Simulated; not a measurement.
System: CH4S, charge 0, singlet. CH4S (methanethiol, SMILES CS).
B3LYP-D3(BJ)/def2-TZVP minimum from the program:
```xyz
6

C     -0.0402     1.1565     0.0077
S     -0.0524    -0.6664    -0.0048
H      1.2792    -0.8404     0.0008
H     -1.0838     1.4664     0.0045
H      0.4371     1.5427     0.9058
H      0.4463     1.5550    -0.8800
```

Wanted: enthalpy of formation at 298 K (by atomisation, with harmonic B3LYP-D3(BJ) thermal terms and the atoms' measured values of the G2/97 table; no spin-orbit terms), in kcal/mol. UHF or UKS for unpaired electrons; spin-orbit terms are left out. CBS(X,Y): correlation extrapolated as X^-3, Hartree-Fock from the larger set (Q,5: extrapolated as (X+1)exp(-9√X)). A bracket is a step between two methods taken in the basis named. The functionals are non-relativistic, so their misses hold any scalar relativity. 'core' is core correlation in cc-pwCVTZ (1s frozen past Ne), 'X2C' scalar relativity in cc-pVTZ-DK, both at CCSD(T). For partners of very few electrons the exact lower level stands in for a higher one.

Measured: -5.5 kcal/mol, -23.0 kJ/mol (G2/97 table in ASE (Curtiss et al.)); atomic spin-orbit terms, which the calculations lack, would raise the computed values.

Q: What does PBE/def2-TZVPD give here, and how do the other levels compare?

A: PBE gives -9.4 kcal/mol, 3.9 kcal/mol below it. Errors of the others: r2SCAN/def2-TZVPD 0.3; B3LYP/def2-TZVPD 2.8; wB97M-V/def2-TZVPD -1.9; CCSD(T)/CBS(cc-pV(Q+d)Z,cc-pV(5+d)Z) + core + X2C -1.0; CCSD(T)/CBS(cc-pV(Q+d)Z,cc-pV(5+d)Z) + [CCSDT(Q) - CCSD(T)]/cc-pV(D+d)Z + core + X2C -1.3 kcal/mol. Nearer than PBE: r2SCAN/def2-TZVPD, B3LYP/def2-TZVPD, wB97M-V/def2-TZVPD, CCSD(T)/CBS(cc-pV(Q+d)Z,cc-pV(5+d)Z) + core + X2C, CCSD(T)/CBS(cc-pV(Q+d)Z,cc-pV(5+d)Z) + [CCSDT(Q) - CCSD(T)]/cc-pV(D+d)Z + core + X2C.
